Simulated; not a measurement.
# H3N: vertical energies of changing the electron count, by script

What does it cost to change the electron count of H3N? A script is to give vertical energies of changing the electron count; the system is H3N.

All numbers are computed with an electronic-structure code, driven from Python. Level of theory: B3LYP/aug-cc-pVDZ.

**1. The structure**

Bond lengths: N1–H2 1.019 Å, N1–H3 1.019 Å, N1–H4 1.019 Å. Angles: H2–N1–H3 106.0°, H2–N1–H4 106.0°, H3–N1–H4 106.0°.

Input file h3n.xyz:

```xyz
4

N     0.00100   -0.00420    0.29560
H    -0.57880   -0.73910   -0.10700
H    -0.35250    0.87250   -0.08510
H     0.93020   -0.12920   -0.10350
```

**2. Script**

File h3n.py:

```python
"""Vertical ionisation energy and electron affinity of H3N."""

import dft as az


def single_point(molecule, charge=0, unpaired=0):
    calc = (
        molecule.calculation()
        .basis(gaussian="aug-cc-pVDZ")
        .functional("B3LYP")
    )
    if charge:
        calc = calc.charge(charge)
    if unpaired:
        calc = calc.spin("collinear", total=unpaired)
    report = calc.run(threads=1).report
    if report["published_state_doubts"]:
        print("  doubts:", report["published_state_doubts"])
    return report["free_energy_ev"]

geometry = az.Crystal.molecule_from_extxyz("h3n.xyz")

# delta-SCF style differences, no relaxation
parent = single_point(geometry, 0, 0)
cation = single_point(geometry, 1, 1)
print(f"E(N)   = {parent:.5f} eV")
print(f"E(N-1) = {cation:.5f} eV  (1 unpaired)")
print(f"vertical ionisation energy {cation - parent:.3f} eV")
anion = single_point(geometry, -1, 1)
print(f"E(N+1) = {anion:.5f} eV  (1 unpaired)")
print(f"vertical electron affinity {parent - anion:.3f} eV" + ("" if anion < parent else " (unbound in this basis)"))
print(f"fundamental gap IP - EA = {cation + anion - 2 * parent:.3f} eV")
```

**3. What the engine is handed**

The engine receives this input (first run):

```yaml
crystal:
  periodic: [false, false, false]
  atoms:
    - { symbol: "N", position_ang: [0.001, -0.0042, 0.2956] }
    - { symbol: H, position_ang: [-0.5788, -0.7391, -0.107] }
    - { symbol: H, position_ang: [-0.3525, 0.8725, -0.0851] }
    - { symbol: H, position_ang: [0.9302, -0.1292, -0.1035] }
basis:
  gaussian:
    orbitals: aug-cc-pVDZ
hamiltonian:
  xc: b3lyp
```

**4. Launch**

Launch:

```bash
$ python h3n.py
```

**Question.** What does it cost to change the electron count at this fixed geometry?

The runs gave:

```
                  quantity      value
vertical ionisation energy  11.036 eV
vertical electron affinity  -0.583 eV
             runs compared          3
```

In words: The ionisation energy is a difference of two total energies at the neutral geometry. A measured ionisation energy of H3N is 10.15 eV (quoted in “Dissociative Electron Attachment to Polyatomic Molecules - III : Ammonia”, 2010, arxiv:1007.5155); the calculated 11.04 eV misses it by +8.7 %. 4 values of this kind are on record (10.07 to 14.92 eV); this one was drawn at random among those near the lowest. The calculated value is vertical, at the geometry of the script. The added electron isn't bound in this basis, so the negative affinity reflects the basis as much as the molecule. At this unrelaxed geometry removing an electron costs 11.04 eV and an added one is unbound in this basis (by 0.58 eV). Notes:
- The geometry is a force-field or estimated start, not a minimum of this method, and the basis set is short of its limit. All parts are taken at fixed geometry, without zero-point energy. At an unrelaxed start these energies can be a whole eV from those at the minimum, and a small affinity can change sign.
- b3lyp holds the VWN-RPA fit, as in Gaussian; the form of ORCA and Turbomole is b3lyp5.
- A negative electron affinity means that the anion is unbound here; its size hangs on the basis and tends to about zero as the basis grows, and so does its part in any gap built on it.

**Sources of the measured values.**

From “Dissociative Electron Attachment to Polyatomic Molecules - III : Ammonia”, 2010, arxiv:1007.5155, for the gas of H3N: ionisation energy 10.15 eV.

Run times: 4 timed runs behind this (inputs of 4 atoms) needed 0.58 to 3.7 s of wall time each, on one thread of Intel Xeon Platinum 8488C (Sapphire Rapids). The hosts were shared, so the times are rough. The program was a development build.
